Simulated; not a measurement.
**SiPH5 (singlet): correlated methods under varied settings**

Aim: run SiPH5 (singlet) at one geometry under a spread of methods and options, and see what each costs and gives.

Program: an electronic-structure code, Gaussian basis. Level of theory: the settings change from run to run. These are calculated values, not measurements.

11 further runs of the same task are left out: 5 that didn't finish, 6 set aside as unsound or not needed. Runs told in other sessions of the task aren't counted.

### Step 1. What is computed

The geometry is a PBE0/def2-TZVP stationary point (not a proven minimum).

7 atoms, charge 0, spin multiplicity 1.

Atoms are counted from 1 here; the program's logs count them from 0.

Bond lengths: Si1–P2 2.256 Å, Si1–H3 1.486 Å, Si1–H4 1.486 Å, Si1–H5 1.487 Å, P2–H6 1.421 Å, P2–H7 1.421 Å. Angles: P2–Si1–H3 108.1°, P2–Si1–H4 108.1°, P2–Si1–H5 113.9°, H3–Si1–H4 108.9°, H3–Si1–H5 108.9°, H4–Si1–H5 108.9°, Si1–P2–H6 93.8°, Si1–P2–H7 93.8°, H6–P2–H7 93.5°.

### Step 2. CCSD on UHF/6-31G

Input file in.yaml:

```yaml
crystal:
  periodic: [false, false, false]
  atoms:
    - {symbol: Si, position_ang: [-0.034563, 0.000000, 1.139806]}
    - {symbol: P, position_ang: [0.090866, 0.000000, -1.112494]}
    - {symbol: H, position_ang: [0.669851, -1.209115, 1.640289]}
    - {symbol: H, position_ang: [0.669851, 1.209115, 1.640289]}
    - {symbol: H, position_ang: [-1.425044, 0.000000, 1.665989]}
    - {symbol: H, position_ang: [-0.871932, -1.034556, -1.259867]}
    - {symbol: H, position_ang: [-0.871932, 1.034556, -1.259867]}
basis:
  gaussian: {orbitals: 6-31G}
magnetization: {spin_polarized: true, initial_magnetization: 0}
correlation: {method: ccsd, electrons: outside_noble_gas, diis_vectors: 1}
scf: {lower_state_search: off}
```

On the command line:

```sh
> dft run in.yaml --threads 1 --pin off --events-out ev --progress --plain --max-ram 2393MiB
```

The log of the run:

```text
Functional definition: HF
  name "HF"
  cite "Fock, Z. Phys. 61, 126 (1930) doi:10.1007/BF01340294"
  parent pbe
  exchange = exact_x
  correlation = 0
these checks for a lower state are left out or cut short: stability, starts, cluster_reference, orbital_swaps, neighbouring_geometries, increment
440 factors; integrals over basis functions are off by at most 2.4e-4 eV
mean field evaluation 1: about -17208.8905 eV, gradient 7.6e0 eV
mean field evaluation 2: about -17208.8957 eV, gradient 7.6e0 eV
mean field evaluation 4: about -17209.5276 eV, gradient 4.8e-1 eV
mean field evaluation 8: about -17209.5314 eV, gradient 6.6e-7 eV
mean field -17209.53136265 eV, -632.4386125380 hartree, gradient 2.8e-6 eV, S^2 0.000000; 0 other end points of the search recorded, 0 dependent functions left out
10 core orbitals not correlated: weight in the atoms' cores, before any rotation towards them, 1.000 or more for the frozen orbitals, at most 0.000 for the correlated occupied ones
reference -17209.53136265 eV, -632.4386125380 hartree; 7, 7 occupied and 19, 19 virtual orbitals, 440 factors
second order -3.13479854 eV of doubles, -0.00000000 eV of singles
cycle   1  -3.79872562 eV  change   -6.6e-1 eV  update   6.7e-2
cycle   2  -4.09320874 eV  change   -2.9e-1 eV  update   2.6e-2
cycle   3  -4.11040328 eV  change   -1.7e-2 eV  update   5.2e-3
cycle   4  -4.11091800 eV  change   -5.1e-4 eV  update   1.7e-3
cycle   5  -4.10967491 eV  change    1.2e-3 eV  update   6.0e-4
cycle   6  -4.10911679 eV  change    5.6e-4 eV  update   2.2e-4
cycle   7  -4.10886485 eV  change    2.5e-4 eV  update   8.2e-5
cycle   8  -4.10880397 eV  change    6.1e-5 eV  update   3.0e-5
cycle   9  -4.10878049 eV  change    2.3e-5 eV  update   1.2e-5
cycle  10  -4.10877380 eV  change    6.7e-6 eV  update   5.0e-6
Total energy: -17213.64013645 eV, -632.5896071901 hartree
Checks for a lower state left out: stability, starts, cluster_reference, orbital_swaps, neighbouring_geometries, increment
```

Run time: 0.33 s. Hardware: 1 thread of Intel Xeon 6975P-C, shared host.

From the report: ⟨S²⟩ of the determinant 0.000 (pure singlet: 0.00); correlation -4.1088 eV; T1 0.008; largest double amplitude 0.04.

### Step 3. CCSD/STO-3G

in.yaml: that of step 2 with these lines changed.

```diff
@@ -11,5 +11,7 @@
 basis:
-  gaussian: {orbitals: 6-31G}
-magnetization: {spin_polarized: true, initial_magnetization: 0}
-correlation: {method: ccsd, electrons: outside_noble_gas, diis_vectors: 1}
-scf: {lower_state_search: off}
+  gaussian: {orbitals: STO-3G}
+magnetization: {spin_polarized: false}
+hamiltonian: {xc: {name: PBE}}
+correlation: {method: ccsd, electrons: valence}
+accuracy: high
+scf: {lower_state_search: light}
```

Same command.

The log of the run:

```text
Functional definition: PBE
  name "PBE"
  cite "Perdew, Burke & Ernzerhof, Phys. Rev. Lett. 77, 3865 (1996) doi:10.1103/PhysRevLett.77.3865"
  parent pbe
  parameter kappa = 0.804
  parameter beta = 0.06672455060314922
  exchange = pbe_x(kappa = kappa, mu = beta*pi^2/3)
  correlation = pbe_c(beta = beta)
415 factors; integrals over basis functions are off by at most 2.8e-9 eV
mean field evaluation 1: about -17040.8365 eV, gradient 1.7e1 eV
mean field evaluation 2: about -17040.7635 eV, gradient 1.7e1 eV
mean field evaluation 4: about -17041.7221 eV, gradient 1.1e0 eV
mean field evaluation 8: about -17041.7275 eV, gradient 4.1e-3 eV
mean field evaluation 16: about -17041.7275 eV, gradient 4.0e-9 eV
mean field -17041.72754880 eV, -626.2719361205 hartree, gradient 4.0e-9 eV, S^2 0.000000; 0 other end points of the search recorded, 0 dependent functions left out
10 core orbitals not correlated: weight in the atoms' cores, before any rotation towards them, 0.999 or more for the frozen orbitals, at most 0.000 for the correlated occupied ones
reference -17018.13412230 eV, -625.4048936888 hartree; 7, 7 occupied and 6, 6 virtual orbitals, 415 factors
second order -2.24635240 eV of doubles, -0.15239630 eV of singles
cycle   1  -3.01914693 eV  change   -6.3e-1 eV  update   6.5e-2
cycle   2  -3.34026668 eV  change   -3.2e-1 eV  update   2.5e-2
cycle   3  -3.35130211 eV  change   -1.1e-2 eV  update   3.6e-3
cycle   4  -3.35359509 eV  change   -2.3e-3 eV  update   1.4e-3
cycle   5  -3.35403308 eV  change   -4.4e-4 eV  update   3.9e-4
cycle   6  -3.35395129 eV  change    8.2e-5 eV  update   5.4e-5
cycle   7  -3.35394639 eV  change    4.9e-6 eV  update   1.6e-5
cycle   8  -3.35395313 eV  change   -6.7e-6 eV  update   4.4e-6
cycle   9  -3.35395187 eV  change    1.3e-6 eV  update   1.1e-6
cycle  10  -3.35395159 eV  change    2.8e-7 eV  update   2.7e-7
cycle  11  -3.35395150 eV  change    8.8e-8 eV  update   7.4e-8
cycle  12  -3.35395152 eV  change   -2.2e-8 eV  update   2.1e-8
cycle  13  -3.35395086 eV  change    6.6e-7 eV  update   1.3e-7
cycle  14  -3.35395064 eV  change    2.2e-7 eV  update   4.3e-8
cycle  15  -3.35395060 eV  change    3.5e-8 eV  update   1.1e-8
cycle  16  -3.35395060 eV  change   -2.8e-9 eV  update   3.7e-9
cycle  17  -3.35395061 eV  change   -3.9e-9 eV  update   1.3e-9
cycle  18  -3.35395061 eV  change  -9.2e-10 eV  update  2.4e-10
Total energy: -17021.48807291 eV, -625.5281491003 hartree
```

It took 1.1 s on 1 thread of Intel Xeon 6975P-C, shared host.

From the report: correlation -3.3540 eV; T1 0.013; largest double amplitude 0.07. The orbitals are Kohn-Sham ones, so correlation energy and T1 don't compare with those on Hartree-Fock orbitals.

### Step 4. CASSCF(2,3)/6-31G*

in.yaml: that of step 3 with these lines changed.

```diff
@@ -11,7 +11,3 @@
 basis:
-  gaussian: {orbitals: STO-3G}
-magnetization: {spin_polarized: false}
-hamiltonian: {xc: {name: PBE}}
-correlation: {method: ccsd, electrons: valence}
-accuracy: high
-scf: {lower_state_search: light}
+  gaussian: {orbitals: "6-31G*"}
+correlation: {active_space: {window: {electrons: 2, orbitals: 3}}}
```

The command is unchanged.

The log of the run:

```text
Functional definition: HF
  name "HF"
  cite "Fock, Z. Phys. 61, 126 (1930) doi:10.1007/BF01340294"
  parent pbe
  exchange = exact_x
  correlation = 0
490 factors; integrals over basis functions are off by at most 9.7e-4 eV
mean field evaluation 1: about -17211.2011 eV, gradient 1.2e1 eV
mean field evaluation 2: about -17211.2423 eV, gradient 1.2e1 eV
mean field evaluation 4: about -17212.1185 eV, gradient 8.8e-1 eV
mean field evaluation 8: about -17212.1248 eV, gradient 4.8e-4 eV
mean field -17212.12476570 eV, -632.5339183423 hartree, gradient 1.4e-6 eV, S^2 0.000000; 0 other end points of the search recorded, 0 dependent functions left out
reference -17212.12476570 eV, -632.5339183423 hartree; 17, 17 occupied and 31, 31 virtual orbitals, 490 factors
state -17212.63993129 eV, -632.5528503286 hartree
Total energy: -17212.63993129 eV, -632.5528503286 hartree
```

Wall time 0.96 s (1 thread of Intel Xeon 6975P-C, shared host).

From the report: 9 determinants; active occupations 1.97, 0.02, 0.00.

### Step 5. BCCD on RHF/def2-SVP

in.yaml: that of step 4 with these lines changed.

```diff
@@ -11,3 +11,6 @@
 basis:
-  gaussian: {orbitals: "6-31G*"}
-correlation: {active_space: {window: {electrons: 2, orbitals: 3}}}
+  gaussian: {orbitals: def2-SVP}
+magnetization: {spin_polarized: false}
+correlation: {method: bccd, electrons: valence}
+accuracy: high
+scf: {omitted_lower_state_checks: [cluster_reference]}
```

The command is unchanged.

The log of the run:

```text
Functional definition: HF
  name "HF"
  cite "Fock, Z. Phys. 61, 126 (1930) doi:10.1007/BF01340294"
  parent pbe
  exchange = exact_x
  correlation = 0
these checks for a lower state are left out or cut short: cluster_reference
1309 factors; integrals over basis functions are off by at most 3.4e-9 eV
mean field evaluation 1: about -17206.9070 eV, gradient 1.2e1 eV
mean field evaluation 2: about -17206.9115 eV, gradient 1.2e1 eV
mean field evaluation 4: about -17207.7942 eV, gradient 8.9e-1 eV
mean field evaluation 8: about -17207.7990 eV, gradient 6.0e-4 eV
mean field -17207.79899324 eV, -632.3749491364 hartree, gradient 2.3e-8 eV, S^2 0.000000; 0 other end points of the search recorded, 0 dependent functions left out
10 core orbitals not correlated: weight in the atoms' cores, before any rotation towards them, 1.000 or more for the frozen orbitals, at most 0.000 for the correlated occupied ones
reference -17207.79899324 eV, -632.3749491364 hartree; 7, 7 occupied and 44, 44 virtual orbitals, 1309 factors
second order -6.27341983 eV of doubles, -0.00000000 eV of singles
cycle   1  -7.21602078 eV  change   -9.4e-1 eV  update   7.1e-2
cycle   2  -7.52490299 eV  change   -3.1e-1 eV  update   2.4e-2
cycle   3  -7.54009294 eV  change   -1.5e-2 eV  update   6.0e-3
cycle   4  -7.53662798 eV  change    3.5e-3 eV  update   2.1e-3
cycle   5  -7.53575038 eV  change    8.8e-4 eV  update   6.3e-4
cycle   6  -7.53557038 eV  change    1.8e-4 eV  update   1.9e-4
cycle   7  -7.53557872 eV  change   -8.3e-6 eV  update   6.2e-5
cycle   8  -7.53559637 eV  change   -1.8e-5 eV  update   1.7e-5
cycle   9  -7.53559396 eV  change    2.4e-6 eV  update   5.0e-6
cycle  10  -7.53559438 eV  change   -4.2e-7 eV  update   1.3e-6
cycle  11  -7.53559466 eV  change   -2.8e-7 eV  update   3.8e-7
cycle  12  -7.53559451 eV  change    1.4e-7 eV  update   1.2e-7
cycle  13  -7.53559454 eV  change   -2.7e-8 eV  update   4.5e-8
cycle  14  -7.53559456 eV  change   -2.5e-8 eV  update   2.6e-8
cycle  15  -7.53559456 eV  change  -3.8e-10 eV  update   1.8e-8
cycle  16  -7.53559442 eV  change    1.5e-7 eV  update   9.8e-8
cycle  17  -7.53559440 eV  change    1.7e-8 eV  update   2.6e-8
cycle  18  -7.53559439 eV  change    6.6e-9 eV  update   6.3e-9
cycle  19  -7.53559439 eV  change    1.5e-9 eV  update   2.0e-9
cycle  20  -7.53559439 eV  change   9.2e-10 eV  update  6.2e-10
Total energy: -17215.33458763 eV, -632.6518771224 hartree
Checks for a lower state left out: cluster_reference
```

Wall time 1.7 s (1 thread of Intel Xeon 6975P-C, shared host).

From the report: correlation -7.5356 eV; largest double amplitude 0.04.

### Step 6. MRCISD+Q(2,8)/6-31G

in.yaml: that of step 5 with these lines changed.

```diff
@@ -11,6 +11,3 @@
 basis:
-  gaussian: {orbitals: def2-SVP}
-magnetization: {spin_polarized: false}
-correlation: {method: bccd, electrons: valence}
-accuracy: high
-scf: {omitted_lower_state_checks: [cluster_reference]}
+  gaussian: {orbitals: 6-31G}
+correlation: {method: fic_mrcisd_q, electrons: outside_noble_gas, active_space: {window: {electrons: 2, orbitals: 8}}}
```

Same command.

The log of the run:

```text
Functional definition: HF
  name "HF"
  cite "Fock, Z. Phys. 61, 126 (1930) doi:10.1007/BF01340294"
  parent pbe
  exchange = exact_x
  correlation = 0
440 factors; integrals over basis functions are off by at most 2.4e-4 eV
mean field evaluation 1: about -17208.8905 eV, gradient 1.1e1 eV
mean field evaluation 2: about -17208.8957 eV, gradient 1.1e1 eV
mean field evaluation 4: about -17209.5276 eV, gradient 6.8e-1 eV
mean field evaluation 8: about -17209.5314 eV, gradient 8.5e-7 eV
mean field -17209.53136265 eV, -632.4386125380 hartree, gradient 1.1e-6 eV, S^2 0.000000; 0 other end points of the search recorded, 0 dependent functions left out
reference -17209.53136265 eV, -632.4386125380 hartree; 17, 17 occupied and 19, 19 virtual orbitals, 440 factors
state -17210.06168036 eV, -632.4581013544 hartree
contracted CI cycle   1: correlation 0.00000000 eV, 0.0000000000 hartree, residual 1.24e1 eV
contracted CI cycle   2: correlation -3.17764389 eV, -0.1167762593 hartree, residual 2.52e0 eV
contracted CI cycle   3: correlation -3.33977683 eV, -0.1227345347 hartree, residual 7.37e-1 eV
contracted CI cycle   4: correlation -3.35291123 eV, -0.1232172150 hartree, residual 2.24e-1 eV
contracted CI cycle   5: correlation -3.35410476 eV, -0.1232610765 hartree, residual 8.18e-2 eV
contracted CI cycle   6: correlation -3.35424630 eV, -0.1232662779 hartree, residual 2.62e-2 eV
contracted CI cycle   7: correlation -3.35426104 eV, -0.1232668196 hartree, residual 8.88e-3 eV
contracted CI cycle   8: correlation -3.35426290 eV, -0.1232668880 hartree, residual 3.18e-3 eV
contracted CI cycle   9: correlation -3.35426312 eV, -0.1232668962 hartree, residual 1.09e-3 eV
state -17210.06168036 eV, -632.4581013544 hartree; corrected -17213.69928430 eV, -632.5917808335 hartree
state -17209.85152570 eV, -632.4503783131 hartree
contracted CI cycle   1: correlation 0.00000000 eV, 0.0000000000 hartree, residual 1.30e1 eV
contracted CI cycle   2: correlation -3.34273839 eV, -0.1228433699 hartree, residual 2.71e0 eV
contracted CI cycle   3: correlation -3.52372761 eV, -0.1294946010 hartree, residual 8.25e-1 eV
contracted CI cycle   4: correlation -3.53941952 eV, -0.1300712684 hartree, residual 2.36e-1 eV
contracted CI cycle   5: correlation -3.54068170 eV, -0.1301176524 hartree, residual 7.82e-2 eV
contracted CI cycle   6: correlation -3.54081527 eV, -0.1301225609 hartree, residual 2.59e-2 eV
contracted CI cycle   7: correlation -3.54083026 eV, -0.1301231119 hartree, residual 8.61e-3 eV
contracted CI cycle   8: correlation -3.54083190 eV, -0.1301231724 hartree, residual 2.75e-3 eV
contracted CI cycle   9: correlation -3.54083208 eV, -0.1301231787 hartree, residual 8.47e-4 eV
state -17209.85152570 eV, -632.4503783131 hartree; corrected -17213.70010972 eV, -632.5918111673 hartree
state -17209.85152570 eV, -632.4503783131 hartree; corrected -17213.70010972 eV, -632.5918111673 hartree
WARN: 2 active orbitals are nearly empty or full. The corrections depend on them more than the energy does, and are more stable in an active space without them
WARN: the results are in doubt because another end's mean lies 0.210 eV lower, and its corrected mean 0.001 eV higher
Total energy: -17213.70010972 eV, -632.5918111673 hartree
In doubt: another end's mean lies 0.210 eV lower, and its corrected mean 0.001 eV higher
```

It took 6 s on 1 thread of Intel Xeon 6975P-C, shared host; peak memory 0.28 GiB.

From the report: 40 determinants; active occupations 1.97, 0.02, 0.00, 0.00, 0.00, 0.00, 0.00, 0.00. The program marks this result as in doubt; its last lines say why.

### Step 7. All runs side by side

 † marks a result that the program doubts.

| level | correlated | functions | energy (eV) | time |
| --- | --- | --- | --- | --- |
| CCSD on UHF/6-31G | outside noble gas | 36 | -17213.6401 | 0.33 s |
| CCSD/STO-3G (on PBE orbitals) | valence | 23 | -17021.4881 | 1.1 s |
| CASSCF(2,3)/6-31G* |  | 48 | -17212.6399 | 0.96 s |
| BCCD on RHF/def2-SVP | valence | 61 | -17215.3346 | 1.7 s |
| MRCISD+Q(2,8)/6-31G † | outside noble gas | 36 | -17213.7001 | 6 s |

### Step 8. Outcome

| quantity | value |
| --- | --- |
| runs | 5 |
| quickest | CCSD on UHF/6-31G, 0.33 s |
| slowest | MRCISD+Q(2,8)/6-31G †, 6 s |

In words: Total energies in different bases, with other cores or another treatment of relativity can't be set against each other. MRCISD+Q(2,8)/6-31G † took 18 times as long as CCSD on UHF/6-31G; the jobs differ in more than the method.
